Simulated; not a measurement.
# Si2 (triplet): one geometry, many settings at distance Si1–Si2 = 2.255 Å

What do other methods and options give for Si2 (triplet) at this geometry, and how long do they take?

The runs use an electronic-structure code, Gaussian basis; the settings change from run to run.

24 further runs of the same task are left out: 1 for a mislabelled method, 20 that didn't finish, 3 set aside as unsound or not needed.

## Step 1: What is computed

The geometry derives from a PBE0/def2-TZVP stationary point (not a proven minimum). One bond is set to the value named and the two fragments are kept rigid.

2 atoms, charge 0, spin multiplicity 3.

Atoms are counted from 1 here; the program's logs count them from 0.

Bond lengths: Si1–Si2 2.255 Å.

## Step 2: CCSD/6-31++G**

in.yaml reads:

```yaml
crystal:
  periodic: [false, false, false]
  atoms:
    - {symbol: Si, position_ang: [0.000000, 0.000000, 0.000000]}
    - {symbol: Si, position_ang: [0.000000, 0.000000, 2.254714]}
basis:
  gaussian: {orbitals: "6-31++G**"}
magnetization: {spin_polarized: false, initial_magnetization: 2}
hamiltonian: {xc: {name: PBE0}}
correlation: {method: ccsd, electrons: outside_noble_gas, diis_vectors: 2}
```

Command:

```console
$ dft run in.yaml --threads 1 --pin off --events-out ev --progress --plain --max-ram 2393MiB
```

Output, cut to the lines that bear on the results:

```text
Functional definition: PBE0
  name "PBE0"
  cite "Adamo & Barone, J. Chem. Phys. 110, 6158 (1999) doi:10.1063/1.478522"
  cite "Perdew, Burke & Ernzerhof, Phys. Rev. Lett. 77, 3865 (1996) doi:10.1103/PhysRevLett.77.3865"
  parent pbe
[...]
380 factors; integrals over basis functions are off by at most 8.2e-4 eV
[...]
mean field -15743.85343422 eV, -578.5759421404 hartree, gradient 2.7e-6 eV, S^2 2.000000; 4 other end points of the search recorded, 0 dependent functions left out
[...]
10 core orbitals not correlated: weight in the atoms' cores, before any rotation towards them, 1.000 or more for the frozen orbitals, at most 0.000 for the correlated occupied ones
reference -15720.26295029 eV, -577.7090078461 hartree; 5, 3 occupied and 31, 33 virtual orbitals, 380 factors
second order -3.52082175 eV of doubles, -0.14865662 eV of singles
cycle   1  -4.10665607 eV  change   -4.4e-1 eV  update   6.9e-2
[...]
cycle  11  -4.31881236 eV  change    2.8e-6 eV  update   4.7e-6
Total energy: -15724.58176265 eV, -577.8677212731 hartree
```

Run time: 4.5 s. Hardware: 1 thread of Arm Neoverse V1, shared host.

From the report: correlation -4.3188 eV; T1 0.016; largest double amplitude 0.09. The orbitals are Kohn-Sham ones, so correlation energy and T1 don't compare with those on Hartree-Fock orbitals.

## Step 3: CCSDT(Q)/B/cc-pVDZ

in.yaml reads:

```yaml
crystal:
  periodic: [false, false, false]
  atoms:
    - {symbol: Si, position_ang: [0.000000, 0.000000, 0.000000]}
    - {symbol: Si, position_ang: [0.000000, 0.000000, 2.254714]}
basis:
  gaussian: {orbitals: cc-pVDZ}
magnetization: {spin_polarized: true, initial_magnetization: 2}
hamiltonian: {xc: {name: PBE0}}
correlation: {method: ccsdt_q_b, electrons: valence}
```

Launched as before.

Output, cut to the lines that bear on the results:

```text
Functional definition: PBE0
  name "PBE0"
  cite "Adamo & Barone, J. Chem. Phys. 110, 6158 (1999) doi:10.1063/1.478522"
  cite "Perdew, Burke & Ernzerhof, Phys. Rev. Lett. 77, 3865 (1996) doi:10.1103/PhysRevLett.77.3865"
  parent pbe
[...]
663 factors; integrals over basis functions are off by at most 1.2e-7 eV
[...]
mean field -15744.86020085 eV, -578.6129401317 hartree, gradient 1.4e-6 eV, S^2 2.006481; 6 other end points of the search recorded, 0 dependent functions left out
10 core orbitals not correlated: weight in the atoms' cores, before any rotation towards them, 1.000 or more for the frozen orbitals, at most 0.000 for the correlated occupied ones
reference -15721.42365878 eV, -577.7516630965 hartree; 5, 3 occupied and 21, 23 virtual orbitals, 663 factors
second order -3.66423937 eV of doubles, -0.11299747 eV of singles
cycle   1  -4.27111939 eV  change   -5.0e-1 eV  update   8.5e-2
[...]
cycle  16  -4.75096068 eV  change    2.9e-7 eV  update   2.5e-7
perturbative correction -0.01698369 eV, -0.0006241392 hartree
Total energy: -15726.19160315 eV, -577.9268818203 hartree
```

Run time: 6.5 s. Hardware: 1 thread of Arm Neoverse V1, shared host.

From the report: ⟨S²⟩ of the determinant 2.006 (pure triplet: 2.00); correlation -4.7679 eV; T1 0.009; largest double amplitude 0.12. The orbitals are Kohn-Sham ones, so correlation energy and T1 don't compare with those on Hartree-Fock orbitals.

## Step 4: CCSD(T) on UHF/cc-pVDZ

in.yaml: that of step 3 with these lines changed.

```diff
@@ -8,3 +8,3 @@
 magnetization: {spin_polarized: true, initial_magnetization: 2}
-hamiltonian: {xc: {name: PBE0}}
-correlation: {method: ccsdt_q_b, electrons: valence}
+correlation: {method: ccsd_t, electrons: valence}
+output: {forces: true}
```

Launched as before.

Output, cut to the lines that bear on the results:

```text
Functional definition: HF
  name "HF"
  cite "Fock, Z. Phys. 61, 126 (1930) doi:10.1007/BF01340294"
  parent pbe
[...]
370 factors; integrals over basis functions are off by at most 9.1e-4 eV
[...]
mean field -15721.64553710 eV, -577.7598169743 hartree, gradient 1.2e-6 eV, S^2 2.014911; 19 other end points of the search recorded, 0 dependent functions left out
determinant -15721.64553710 eV, -577.7598169743 hartree, with singles and doubles -15725.99727667 eV, -577.9197404537 hartree
determinant -15721.27616386 eV, -577.7462427580 hartree, with singles and doubles -15725.78672956 eV, -577.9120029902 hartree
determinant -15721.02794976 eV, -577.7371210580 hartree, with singles and doubles -15725.83554910 eV, -577.9137970754 hartree
determinant -15720.14241868 eV, -577.7045783913 hartree, with singles and doubles -15723.88763116 eV, -577.8422124113 hartree
[...]
determinant -15721.02794976 eV, -577.7371210580 hartree, with singles and doubles -15725.83539975 eV, -577.9137915868 hartree
10 core orbitals not correlated: weight in the atoms' cores, before any rotation towards them, 1.000 or more for the frozen orbitals, at most 0.000 for the correlated occupied ones
reference -15721.64553710 eV, -577.7598169743 hartree; 5, 3 occupied and 21, 23 virtual orbitals, 370 factors
second order -3.46709618 eV of doubles, -0.00000000 eV of singles
cycle   1  -4.35164074 eV  change   -6.1e-7 eV  update   5.9e-7
[...]
cycle   3  -4.35164090 eV  change    1.4e-7 eV  update   9.3e-8
perturbative correction -0.19675613 eV, -0.0072306543 hartree
[...]
Total energy: -15726.19393413 eV, -577.9269674820 hartree
Atom 0 at     0.000000     0.000000     0.000000 Å, force     0.000000    -0.000000    -0.557137 eV/Å
Atom 1 at     0.000000     0.000000     2.254714 Å, force     0.000000     0.000000     0.557137 eV/Å
Dipole moment:     0.000000    -0.000000    -0.000000 e Å
```

It took 4.1 s on 1 thread of Arm Neoverse V1, shared host.

From the report: ⟨S²⟩ of the determinant 2.015 (pure triplet: 2.00); correlation -4.5484 eV; T1 0.018; largest double amplitude 0.09.

## Step 5: CCSDT(Q)/B/def2-SVP

in.yaml reads:

```yaml
crystal:
  periodic: [false, false, false]
  atoms:
    - {symbol: Si, position_ang: [0.000000, 0.000000, 0.000000]}
    - {symbol: Si, position_ang: [0.000000, 0.000000, 2.254714]}
basis:
  gaussian: {orbitals: def2-SVP}
magnetization: {spin_polarized: false, initial_magnetization: 2}
hamiltonian: {xc: {name: B3LYP}}
correlation: {method: ccsdt_q_b, electrons: outside_noble_gas, diis_vectors: 2}
accuracy: high
scf: {lower_state_search: full}
```

Launched as before.

Output, cut to the lines that bear on the results:

```text
Functional definition: B3LYP
  name "B3LYP"
  cite "Stephens, Devlin, Chabalowski & Frisch, J. Phys. Chem. 98, 11623 (1994) doi:10.1021/j100096a001"
  cite "Becke, Phys. Rev. A 38, 3098 (1988) doi:10.1103/PhysRevA.38.3098"
  cite "Lee, Yang & Parr, Phys. Rev. B 37, 785 (1988) doi:10.1103/PhysRevB.37.785"
  cite "Vosko, Wilk & Nusair, Can. J. Phys. 58, 1200 (1980) doi:10.1139/p80-159"
[...]
552 factors; integrals over basis functions are off by at most 4.0e-9 eV
[...]
mean field -15747.33373529 eV, -578.7038408457 hartree, gradient 1.1e-8 eV, S^2 2.000000; 14 other end points of the search recorded, 0 dependent functions left out
[...]
10 core orbitals not correlated: weight in the atoms' cores, before any rotation towards them, 1.000 or more for the frozen orbitals, at most 0.000 for the correlated occupied ones
reference -15716.03749033 eV, -577.5537250566 hartree; 5, 3 occupied and 21, 23 virtual orbitals, 552 factors
second order -3.68187628 eV of doubles, -0.18722981 eV of singles
cycle   1  -4.32377153 eV  change   -4.6e-1 eV  update   8.4e-2
[...]
cycle  32  -4.79965259 eV  change  -2.2e-10 eV  update  8.8e-10
perturbative correction -0.01654028 eV, -0.0006078441 hartree
Total energy: -15720.85368319 eV, -577.7307168800 hartree
```

Run time: 21 s. Hardware: 1 thread of Arm Neoverse V1, shared host.

From the report: correlation -4.8162 eV; T1 0.017; largest double amplitude 0.13. The orbitals are Kohn-Sham ones, so correlation energy and T1 don't compare with those on Hartree-Fock orbitals.

## Step 6: CASSCF(4,10)/cc-pVDZ

in.yaml reads:

```yaml
crystal:
  periodic: [false, false, false]
  atoms:
    - {symbol: Si, position_ang: [0.000000, 0.000000, 0.000000]}
    - {symbol: Si, position_ang: [0.000000, 0.000000, 2.254714]}
basis:
  gaussian: {orbitals: cc-pVDZ}
magnetization: {spin_polarized: false, initial_magnetization: 2}
correlation: {active_space: {window: {electrons: 4, orbitals: 10}, states: [{multiplicity: 3, weights: [0.5, 0.5, 0.5, 1]}, {multiplicity: 5, weights: [1]}], root: 0}}
output: {forces: true}
```

The command is unchanged.

Output, cut to the lines that bear on the results:

```text
Functional definition: HF
  name "HF"
  cite "Fock, Z. Phys. 61, 126 (1930) doi:10.1007/BF01340294"
  parent pbe
[...]
663 factors; integrals over basis functions are off by at most 1.2e-7 eV
[...]
mean field -15721.55716176 eV, -577.7565692406 hartree, gradient 1.2e-6 eV, S^2 2.000000; 9 other end points of the search recorded, 0 dependent functions left out
reference -15721.55716176 eV, -577.7565692406 hartree; 15, 13 occupied and 21, 23 virtual orbitals, 663 factors
state -15722.55559827 eV, -577.7932611055 hartree
state -15722.22039182 eV, -577.7809424958 hartree
state -15722.21016898 eV, -577.7805668132 hartree
state -15720.02715297 eV, -577.7003424544 hartree
state -15720.95160920 eV, -577.7343155942 hartree
[...]
Total energy: -15722.55559827 eV, -577.7932611055 hartree
Atom 0 at     0.000000     0.000000     0.000000 Å, force    -0.000000     0.000000    -0.671289 eV/Å
Atom 1 at     0.000000     0.000000     2.254714 Å, force     0.000000    -0.000000     0.671289 eV/Å
Dipole moment:     0.000000    -0.000000    -0.000000 e Å
```

Wall time 20 s (1 thread of Arm Neoverse V1, shared host).

From the report: 2,025 determinants; active occupations (of the averaged states) 1.17, 1.12, 1.04, 0.52, 0.11, 0.02, 0.01, 0.00, 0.00, 0.00.

## Step 7: CCSD(T)/cc-pVTZ

in.yaml reads:

```yaml
crystal:
  periodic: [false, false, false]
  atoms:
    - {symbol: Si, position_ang: [0.000000, 0.000000, 0.000000]}
    - {symbol: Si, position_ang: [0.000000, 0.000000, 2.254714]}
basis:
  gaussian: {orbitals: cc-pVTZ}
magnetization: {spin_polarized: false, initial_magnetization: 2}
hamiltonian: {xc: {name: r2SCAN}, pseudopotentials: {relativity: scalar}}
correlation: {method: ccsd_t, electrons: outside_noble_gas}
scf: {lower_state_search: light}
output: {forces: true}
```

The command is unchanged.

Output, cut to the lines that bear on the results:

```text
Functional definition: r2SCAN
  name "r2SCAN"
  cite "Furness, Kaplan, Ning, Perdew & Sun, J. Phys. Chem. Lett. 11, 8208 (2020) doi:10.1021/acs.jpclett.0c02405"
  cite "Furness, Kaplan, Ning, Perdew & Sun, J. Phys. Chem. Lett. 11, 9248 (2020) doi:10.1021/acs.jpclett.0c03077"
  parent r2scan
[...]
419 factors; integrals over basis functions are off by at most 1.0e-3 eV
[...]
mean field -15779.82612097 eV, -579.8979139952 hartree, gradient 7.7e-6 eV, S^2 2.000000; 10 other end points of the search recorded, 0 dependent functions left out
[...]
10 core orbitals not correlated: weight in the atoms' cores, before any rotation towards them, 1.000 or more for the frozen orbitals, at most 0.000 for the correlated occupied ones
reference -15751.28658115 eV, -578.8491052517 hartree; 5, 3 occupied and 53, 55 virtual orbitals, 419 factors
second order -4.57130052 eV of doubles, -0.18045322 eV of singles
cycle   1  -5.17794501 eV  change   -4.3e-1 eV  update   7.0e-2
[...]
cycle  14  -5.40819312 eV  change    5.4e-8 eV  update   3.4e-8
perturbative correction -0.32598333 eV, -0.0119796663 hartree
[...]
Total energy: -15757.02075759 eV, -579.0598323493 hartree
Relativity: scalar
Atom 0 at     0.000000     0.000000     0.000000 Å, force     0.000000    -0.000000    -0.182603 eV/Å
Atom 1 at     0.000000     0.000000     2.254714 Å, force    -0.000000     0.000000     0.182603 eV/Å
Dipole moment:    -0.000000     0.000000     0.000000 e Å
```

It took 30 s on 1 thread of Arm Neoverse V1, shared host.

From the report: correlation -5.7342 eV; T1 0.019; largest double amplitude 0.09. The orbitals are Kohn-Sham ones, so correlation energy and T1 don't compare with those on Hartree-Fock orbitals.

## Step 8: The runs in one table

Where basis and cores are those of an earlier UCCSDT(Q)/cc-pVDZ run (-15726.2543 eV), and the state is the same kind, the miss against it is given.

```
                                               level         correlated  functions  energy (eV)  from UCCSDT(Q) (meV)   time
                   CCSD/6-31++G** (on PBE0 orbitals)  outside noble gas         46  -15724.5818                        4.5 s
               CCSDT(Q)/B/cc-pVDZ (on PBE0 orbitals)            valence         36  -15726.1916                  62.7  6.5 s
                              CCSD(T) on UHF/cc-pVDZ            valence         36  -15726.1939                  60.3  4.1 s
             CCSDT(Q)/B/def2-SVP (on B3LYP orbitals)  outside noble gas         36  -15720.8537                         21 s
    CASSCF(4,10)/cc-pVDZ (lowest root of an average)                            36  -15722.5556                         20 s
CCSD(T)/cc-pVTZ (on r2SCAN orbitals, relativity set)  outside noble gas         68  -15757.0208                         30 s
```

## Step 9: What came out

| quantity | value |
| --- | --- |
| runs | 6 |
| quickest | CCSD(T) on UHF/cc-pVDZ, 4.1 s |
| slowest | CCSD(T)/cc-pVTZ (on r2SCAN orbitals, relativity set), 30 s |

What this shows: Total energies in different bases, with other cores or another treatment of relativity can't be set against each other. CCSD(T)/cc-pVTZ (on r2SCAN orbitals, relativity set) took 7 times as long as CCSD(T) on UHF/cc-pVDZ; the jobs differ in more than the method. Among the correlated runs with a miss given, it spans +60 to +63 meV. Cores frozen from Kohn-Sham orbitals shift the total energy.
